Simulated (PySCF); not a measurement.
# C4H11N: NMR shifts, electronic excitations and K edges in gas and solvents

Aim: compute the NMR shifts, electronic excitations and K edges of C4H11N (`CCNCC`), and see what a dielectric continuum does where one was used.

The runs use PySCF 2.14.0, with density-fitted response routines of our own; the level of theory stands in each step. All values are computed, except where a source is named. Atoms count from 0, in the outputs and in this text.

**What was measured.**

NIST CCCBDB Release 22 (SRD 101), experimental dipoles reports, for the gas: dipole moment 0.92 D.

The results are compared with them further down.

## Step 1: The molecule as given

16 atoms, charge 0, multiplicity 1; geometry from: GFN2-xTB. The atoms were then displaced at random by about 0.01 Å, so the start is not that level's minimum.

Bonds of the start (Å): C0–C1 1.54, C1–N2 1.46, N2–C3 1.40, C3–C4 1.54, C0–H5 1.07, C0–H6 1.07, C0–H7 1.12, C1–H8 1.09, C1–H9 1.10, N2–H10 1.01, C3–H11 1.10, C3–H12 1.13, C4–H13 1.10, C4–H14 1.08, C4–H15 1.07.

## Step 2: Optimising the geometry at PBE0-D3(BJ)/def2-SVP

What the job is given:

```
{"job": {"xc": "PBE0", "basis": "def2-SVP", "d3": "d3bj", "grid": 1, "shake": 0.01, "kind": "geom"}, "charge": 0, "multiplicity": 1}
C      2.452410     0.247810    -0.267140
C      1.090900    -0.396470    -0.574010
N      0.041250     0.141000     0.281230
C     -1.219630    -0.407460     0.027370
C     -2.290750     0.230320     0.929490
H      2.670710     0.159270     0.778720
H      3.229790    -0.177830    -0.869530
H      2.402360     1.342400    -0.502710
H      0.850120    -0.262900    -1.624920
H      1.162390    -1.469130    -0.362720
H      0.019040     1.151800     0.197520
H     -1.194370    -1.483390     0.241230
H     -1.585820    -0.277450    -1.035900
H     -2.008030     0.122620     1.985790
H     -2.378720     1.289100     0.723180
H     -3.260690    -0.212050     0.801250
```

The run is started by

```bash
> OMP_NUM_THREADS=1 python probes_run.py task.json out
```

The driver reads the jobs from task.json and runs them one after another.

Output:

```text
step   0  E = -213.38213701  max force = 0.043432
step   1  E = -213.38698421  max force = 0.010578
step   2  E = -213.38730907  max force = 0.004143
step   3  E = -213.38738420  max force = 0.000929
step   4  E = -213.38742162  max force = 0.001586
step   5  E = -213.38744914  max force = 0.001660
step   6  E = -213.38745754  max force = 0.000727
step   7  E = -213.38745866  max force = 0.000184
optimisation converged
```

Wall time 35 s (1 thread of Arm Neoverse V2, shared host); peak memory 0.52 GiB.

The steps of the relaxation:

| step | energy from step 0 (eV) | largest force component (eV/Å) |
| --- | --- | --- |
| 0 | 0.0000 | 2.2334 |
| 1 | -0.1319 | 0.5439 |
| 2 | -0.1407 | 0.2130 |
| 3 | -0.1428 | 0.0478 |
| 4 | -0.1438 | 0.0816 |
| 5 | -0.1446 | 0.0854 |
| 6 | -0.1448 | 0.0374 |
| 7 | -0.1448 | 0.0095 |

Close pairs (by a distance rule), those that changed most:

| bond | before (Å) | after (Å) | change (Å) |
| --- | --- | --- | --- |
| N2–C3 | 1.398 | 1.443 | +0.045 |
| C1–H8 | 1.086 | 1.115 | +0.029 |
| C0–H6 | 1.072 | 1.100 | +0.029 |
| C0–H5 | 1.072 | 1.100 | +0.028 |
| C4–H15 | 1.074 | 1.100 | +0.026 |
| C3–C4 | 1.539 | 1.516 | -0.023 |
| C0–C1 | 1.537 | 1.516 | -0.021 |
| C4–H14 | 1.082 | 1.103 | +0.020 |

The end geometry stands in the next job.

| at the end point | value |
| --- | --- |
| point group (found at 0.08 Å tolerance) | Cs |
| rotational constants (GHz, main isotopes) | 17.756, 2.115, 1.992 |
| dipole moment (D) | 0.80 |

## Step 3: Shielding tensors: PBE0/pcSseg-1 in chloroform

What the job is given:

```
{"job": {"kind": "nmr", "xc": "PBE0", "basis": "pcSseg-1", "solvent": "chloroform", "pop": true}, "charge": 0, "multiplicity": 1}
C      2.663431     0.175472    -0.180404
C      1.328024    -0.463099    -0.508206
N      0.253727     0.149646     0.235932
C     -1.053547    -0.400262    -0.032255
C     -2.126467     0.300555     0.777697
H      2.862603     0.118167     0.900179
H      3.485742    -0.320590    -0.717080
H      2.676111     1.239970    -0.467955
H      1.161697    -0.435103    -1.610777
H      1.357343    -1.535097    -0.242415
H      0.246164     1.154205     0.065560
H     -1.032768    -1.472332     0.234276
H     -1.322408    -0.369215    -1.114180
H     -1.894903     0.245298     1.851905
H     -2.198871     1.366418     0.504424
H     -3.114783    -0.151455     0.606807
```

Level: GIAO PBE0/pcSseg-1 NMR shielding, non-relativistic, IEF-PCM chloroform.

Output:

```text
coarse grid: 12232 points
cycle   1  E = -213.4380465552  dE =  2.519e-01  |g| = 3.871e-01  |ddm| = 3.222e+00
cycle   2  E = -213.4327379462  dE =  5.309e-03  |g| = 4.282e-01  |ddm| = 7.305e-01
cycle   3  E = -213.4778200525  dE = -4.508e-02  |g| = 3.711e-02  |ddm| = 3.917e-01
cycle   4  E = -213.4779990964  dE = -1.790e-04  |g| = 2.148e-02  |ddm| = 3.891e-02
cycle   5  E = -213.4780938370  dE = -9.474e-05  |g| = 3.080e-03  |ddm| = 1.718e-02
cycle   6  E = -213.4780958525  dE = -2.016e-06  |g| = 3.098e-04  |ddm| = 2.572e-03
final grid: 114920 points
cycle   7  E = -213.5066923309  dE = -2.962e-05  |g| = 8.023e-03  |ddm| = 2.208e-02
cycle   8  E = -213.5066884254  dE =  3.905e-06  |g| = 9.024e-03  |ddm| = 1.449e-02
cycle   9  E = -213.5067091109  dE = -2.069e-05  |g| = 4.741e-04  |ddm| = 7.640e-03
cycle  10  E = -213.5067091501  dE = -3.921e-08  |g| = 1.909e-04  |ddm| = 4.755e-04
cycle  11  E = -213.5067091574  dE = -7.281e-09  |g| = 1.528e-05  |ddm| = 1.387e-04
cycle  12  E = -213.5067091574  dE = -5.178e-11  |g| = 1.890e-06  |ddm| = 2.000e-05
converged SCF energy = -213.5067091574

GIAO shielding tensors (ppm)
atom      isotropic    diamagn.    paramagn.     s11        s22        s33       span
  0 C      167.055     245.854     -78.799    152.887    162.614    185.664     32.777
  1 C      137.199     244.868    -107.669    115.830    127.723    168.044     52.214
  2 N      199.238     322.721    -123.483    150.020    221.288    226.405     76.384
  3 C      137.218     245.473    -108.255    115.840    127.737    168.077     52.237
  4 C      167.068     246.446     -79.379    152.885    162.636    185.682     32.797
  5 H       30.000      28.830       1.171     26.257     28.080     35.664      9.406
  6 H       30.047      26.981       3.065     25.932     27.229     36.978     11.046
  7 H       30.258      29.215       1.042     26.430     28.574     35.769      9.339
  8 H       28.632      30.815      -2.183     24.359     27.653     33.883      9.525
  9 H       28.841      30.918      -2.077     24.519     28.326     33.678      9.159
 10 H       31.730      36.355      -4.625     23.314     33.616     38.259     14.945
 11 H       28.842      31.241      -2.399     24.513     28.333     33.681      9.168
 12 H       28.634      31.169      -2.535     24.365     27.654     33.883      9.518
 13 H       30.003      29.268       0.735     26.258     28.092     35.659      9.401
 14 H       30.253      29.680       0.573     26.428     28.559     35.773      9.345
 15 H       30.047      27.707       2.339     25.930     27.231     36.978     11.048
```

Run time: 11 s. Hardware: 1 thread of Arm Neoverse V2, shared host; peak memory 0.78 GiB.

Shifts follow as δ = σ(reference) − σ, with reference shieldings (ppm) from runs at the same level and on the same kind of geometry: 1H TMS 31.25, 13C TMS 185.2, 15N NH3 267.8. The references are single molecules in the same continuum, so shifts against H2O, NH3, PH3, H3PO4 or CFCl3 are not on the usual liquid scales and can be off by tens of ppm. Atoms listed in one row are averaged.

| atoms | environment | σ (ppm) | δ (ppm) |
| --- | --- | --- | --- |
| C1, C3 | sp3 CH2 bonded to N | 137.2 | 48.0 |
| C0, C4 | methyl carbon | 167.1 | 18.1 |
| H8, H9, H11, H12 | hydrogen on an sp3 CH2 bonded to N | 28.74 | 2.51 |
| H5, H6, H7, H13, H14, H15 | hydrogen on a methyl carbon | 30.10 | 1.15 |
| H10 | hydrogen on an amine nitrogen | 31.73 | -0.48 |
| N2 | amine nitrogen | 199.2 | 68.6 |

The run also stored atomic charges by several schemes (e):

| atoms | Mulliken | IAO | Hirshfeld | ESP fit |
| --- | --- | --- | --- | --- |
| C0, C4 | -0.29 | -0.41 | -0.12 | -0.39 |
| C1, C3 | -0.09 | -0.13 | -0.03 | 0.42 |
| N2 | -0.54 | -0.43 | -0.17 | -0.85 |

Mayer bond orders: C0–C1 1.06, C1–N2 0.97, N2–C3 0.97, C3–C4 1.06.

## Step 4: Shielding tensors: PBE0/pcSseg-1 in dimethylsulfoxide

Settings changed since step 3:

```diff
@@ -1,2 +1,2 @@
-{"job": {"kind": "nmr", "xc": "PBE0", "basis": "pcSseg-1", "solvent": "chloroform", "pop": true}, "charge": 0, "multiplicity": 1}
+{"job": {"kind": "nmr", "xc": "PBE0", "basis": "pcSseg-1", "solvent": "dimethylsulfoxide", "pop": false}, "charge": 0, "multiplicity": 1}
 C      2.663431     0.175472    -0.180404
```

With the program's defaults for keys left out, this is: GIAO PBE0/pcSseg-1 NMR shielding, non-relativistic, IEF-PCM dimethylsulfoxide.

Output:

```text
coarse grid: 12232 points
cycle   1  E = -213.4403090754  dE =  2.497e-01  |g| = 3.834e-01  |ddm| = 3.222e+00
cycle   2  E = -213.4361547729  dE =  4.154e-03  |g| = 4.191e-01  |ddm| = 7.043e-01
cycle   3  E = -213.4793196068  dE = -4.316e-02  |g| = 3.526e-02  |ddm| = 3.732e-01
cycle   4  E = -213.4794760544  dE = -1.564e-04  |g| = 2.086e-02  |ddm| = 3.618e-02
cycle   5  E = -213.4795650308  dE = -8.898e-05  |g| = 2.997e-03  |ddm| = 1.648e-02
cycle   6  E = -213.4795669508  dE = -1.920e-06  |g| = 2.647e-04  |ddm| = 2.528e-03
final grid: 114920 points
cycle   7  E = -213.5081538438  dE = -2.981e-05  |g| = 7.968e-03  |ddm| = 2.206e-02
cycle   8  E = -213.5081504131  dE =  3.431e-06  |g| = 8.879e-03  |ddm| = 1.416e-02
cycle   9  E = -213.5081704077  dE = -1.999e-05  |g| = 4.441e-04  |ddm| = 7.374e-03
cycle  10  E = -213.5081704410  dE = -3.333e-08  |g| = 1.902e-04  |ddm| = 4.428e-04
cycle  11  E = -213.5081704482  dE = -7.249e-09  |g| = 1.412e-05  |ddm| = 1.392e-04
cycle  12  E = -213.5081704483  dE = -4.559e-11  |g| = 1.788e-06  |ddm| = 1.873e-05
converged SCF energy = -213.5081704483

GIAO shielding tensors (ppm)
atom      isotropic    diamagn.    paramagn.     s11        s22        s33       span
  0 C      167.245     246.005     -78.760    152.976    162.814    185.944     32.968
  1 C      137.374     244.855    -107.481    116.047    127.825    168.251     52.204
  2 N      200.721     323.121    -122.400    150.865    221.706    229.592     78.728
  3 C      137.394     245.462    -108.068    116.056    127.841    168.285     52.229
  4 C      167.254     246.592     -79.338    152.968    162.837    185.958     32.989
  5 H       30.083      28.911       1.172     26.352     28.166     35.731      9.379
  6 H       30.013      26.955       3.058     25.883     27.180     36.975     11.092
  7 H       30.196      29.179       1.017     26.349     28.497     35.741      9.392
  8 H       28.604      30.777      -2.172     24.296     27.644     33.872      9.576
  9 H       28.842      30.931      -2.089     24.500     28.329     33.698      9.198
 10 H       31.538      36.313      -4.775     23.129     33.275     38.209     15.080
 11 H       28.843      31.257      -2.413     24.494     28.335     33.701      9.206
 12 H       28.606      31.134      -2.528     24.303     27.644     33.872      9.569
 13 H       30.085      29.352       0.734     26.353     28.177     35.726      9.373
 14 H       30.192      29.644       0.548     26.348     28.484     35.746      9.398
 15 H       30.013      27.682       2.331     25.881     27.181     36.975     11.094
```

It took 11 s on 1 thread of Arm Neoverse V2, shared host; peak memory 0.78 GiB.

This run: δ C1 48.1, C0 18.2, N2 67.8, H8 2.51, H5 1.14 ppm (means over like atoms).

## Step 5: TDDFT and polarisability: wB97X-D/def2-SVPD

Settings changed since step 4:

```diff
@@ -1,2 +1,2 @@
-{"job": {"kind": "nmr", "xc": "PBE0", "basis": "pcSseg-1", "solvent": "dimethylsulfoxide", "pop": false}, "charge": 0, "multiplicity": 1}
+{"job": {"kind": "uv", "xc": "wB97X-D", "basis": "def2-SVPD", "dynamic": true, "nstates": 6, "ntriplets": 0}, "charge": 0, "multiplicity": 1}
 C      2.663431     0.175472    -0.180404
```

With the program's defaults for keys left out, this is: TDDFT wB97X-D/def2-SVPD, vertical, gas phase, core orbitals frozen in the response.

Output:

```text
coarse grid: 12232 points
cycle   1  E = -213.5313262994  dE =  3.726e-01  |g| = 2.988e-01  |ddm| = 4.862e+00
cycle   2  E = -213.5434597838  dE = -1.213e-02  |g| = 2.393e-01  |ddm| = 1.274e+00
cycle   3  E = -213.5555435283  dE = -1.208e-02  |g| = 3.733e-02  |ddm| = 4.436e-01
cycle   4  E = -213.5558403006  dE = -2.968e-04  |g| = 1.591e-02  |ddm| = 1.390e-01
cycle   5  E = -213.5558999208  dE = -5.962e-05  |g| = 2.552e-03  |ddm| = 5.132e-02
cycle   6  E = -213.5559024048  dE = -2.484e-06  |g| = 6.367e-04  |ddm| = 2.995e-02
final grid: 114920 points
cycle   7  E = -213.5861582231  dE = -1.026e-04  |g| = 3.342e-03  |ddm| = 1.181e-01
cycle   8  E = -213.5861607880  dE = -2.565e-06  |g| = 2.199e-03  |ddm| = 1.628e-02
cycle   9  E = -213.5861617252  dE = -9.371e-07  |g| = 7.302e-04  |ddm| = 6.985e-03
cycle  10  E = -213.5861618642  dE = -1.390e-07  |g| = 1.343e-04  |ddm| = 2.503e-03
cycle  11  E = -213.5861618701  dE = -5.965e-09  |g| = 4.152e-05  |ddm| = 9.087e-04
cycle  12  E = -213.5861618709  dE = -8.015e-10  |g| = 1.174e-05  |ddm| = 3.997e-04
converged SCF energy = -213.5861618709

Static polarisability (au): isotropic 61.853, principal 54.418 59.101 72.039

Singlet excitations
state   eV       nm        f      main configurations
  1   6.3455    195.4   0.00298   H->L 0.84, H->L+3 0.10
  2   7.0897    174.9   0.03772   H->L+2 0.82, H->L+3 0.12
  3   7.3179    169.4   0.03081   H->L+1 0.91
  4   7.7779    159.4   0.10362   H->L+3 0.65, H->L+5 0.17, H->L+2 0.10
  5   8.3343    148.8   0.04841   H->L+5 0.65, H->L+6 0.09
  6   8.6155    143.9   0.00170   H->L+4 0.92
```

Run time: 21 s. Hardware: 1 thread of Arm Neoverse V2, shared host; peak memory 0.79 GiB.

The orbitals next to the gap, with their largest atomic shares:

| orbital | eV | atoms |
| --- | --- | --- |
| HOMO−3 | -11.68 | C1 14 %, C3 14 %, N2 14 % |
| HOMO−2 | -11.63 | C4 18 %, C0 18 %, C3 16 % |
| HOMO−1 | -11.29 | C3 14 %, C1 14 %, C4 13 % |
| HOMO | -8.26 | N2 58 %, C1 10 %, C3 10 % |
| LUMO | 2.47 | C0 13 %, C4 13 %, C3 12 % |
| LUMO+1 | 2.88 | C0 19 %, C4 19 %, H15 8 % |
| LUMO+2 | 3.14 | H9 12 %, H11 12 %, H8 10 % |

With each of the 6 states as a Gaussian band of 0.4 eV half-width at 1/e, the curve within the window shown has maxima at 160 nm (ε 4,900) L/(mol cm). Beyond the last state computed it falls off for lack of states. The curve at chosen wavelengths:

(nm, ε (L/mol/cm)): (139, 278), (142, 825), (145, 1650), (148, 2447), (151, 3131), (154, 3895), (157, 4627), (160, 4895), (163, 4581), (166, 4020), (169, 3524), (172, 3101), (175, 2616), (179, 1818), (182, 1228), (185, 762), (188, 456), (191, 283), (194, 196), (197, 149), (200, 116), (203, 88), (206, 63), (209, 41), (212, 26), (215, 15)

Ground-state properties from the same run:

| property | computed | measured |
| --- | --- | --- |
| dipole moment (D) | 0.88 | 0.92 |
| polarisability (Å³) | 9.17 | – |
| HOMO–LUMO gap (eV) | 10.74 | – |
| −ε(HOMO) (eV) | 8.26 | – |
| C6 with itself (au) | 1688 | – |

Measured: gas; NIST CCCBDB Release 22 (SRD 101), experimental dipoles.

[end of part 1 of 2]
